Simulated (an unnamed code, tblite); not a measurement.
# Band gap of zinc-blende ZnTe: levels of theory against measurement

Reference value: 2.43 eV (measured, zero-point renormalisation of 40 meV (experimental, the table's column) added back here, direct; inputs from Miglio et al. (2020), arXiv:2011.12765).

Q: What do GFN1-xTB, GFN2-xTB, LDA+SOC, PBE+SOC, PBEsol+SOC, r²SCAN+SOC, HSE06+SOC, PBE0+SOC give, and how far is each from the reference?

A: 
```json
[
 {"level (code)": "GFN1-xTB (tblite)", "value (eV)": "0.69", "cell (Å³/atom)": "30.23", "error (eV)": "-1.74"},
 {"level (code)": "GFN2-xTB (tblite)", "value (eV)": "1.43", "cell (Å³/atom)": "31.87", "error (eV)": "-1.00"},
 {"level (code)": "LDA+SOC (unnamed code)", "value (eV)": "0.76 (direct)", "cell (Å³/atom)": "28.22", "error (eV)": "-1.67"},
 {"level (code)": "PBE+SOC (unnamed code)", "value (eV)": "1.00 (direct)", "cell (Å³/atom)": "28.22", "error (eV)": "-1.43"},
 {"level (code)": "PBEsol+SOC (unnamed code)", "value (eV)": "0.91 (direct)", "cell (Å³/atom)": "28.22", "error (eV)": "-1.52"},
 {"level (code)": "r²SCAN+SOC (unnamed code)", "value (eV)": "1.58 (direct)", "cell (Å³/atom)": "28.22", "error (eV)": "-0.85"},
 {"level (code)": "HSE06+SOC (unnamed code)", "value (eV)": "1.99 (direct)", "cell (Å³/atom)": "28.22", "error (eV)": "-0.44"},
 {"level (code)": "PBE0+SOC (unnamed code)", "value (eV)": "2.60 (direct)", "cell (Å³/atom)": "28.22", "error (eV)": "+0.17"}
]
```

Leaving aside GFN1-xTB (doubt noted below), GFN2-xTB (doubt noted below): Closest of the ranked levels: PBE0+SOC (+0.17 eV). Among them LDA+SOC (-1.67 eV) misses by most. Of the ranked levels only PBE0+SOC lands within 0.3 eV.

Density-functional gaps are differences of (generalised) Kohn–Sham levels of a static lattice; semilocal ones lie below quasiparticle gaps as a rule. Measured gaps hold zero-point and thermal shifts unless a correction is named. Levels without +SOC have no spin–orbit coupling; where heavier elements are present it shifts gaps, mostly down, and can invert bands.  GFN1-xTB, GFN2-xTB: the gap is read on the k mesh or supercell of the run alone and can be too large. GFN1-xTB, GFN2-xTB: the method was fitted mainly to molecules. Values are at the measured cell; GFN1-xTB at the level's own equilibrium cell; GFN2-xTB at the level's own equilibrium cell. Cutoffs and k meshes differ between the levels. The unnamed code's density-functional and Hartree–Fock values are scalar-relativistic unless marked +SOC, with PAW data made under PBE.

Differences are worked out from the printed values.

The unnamed code is a program for electronic structure.
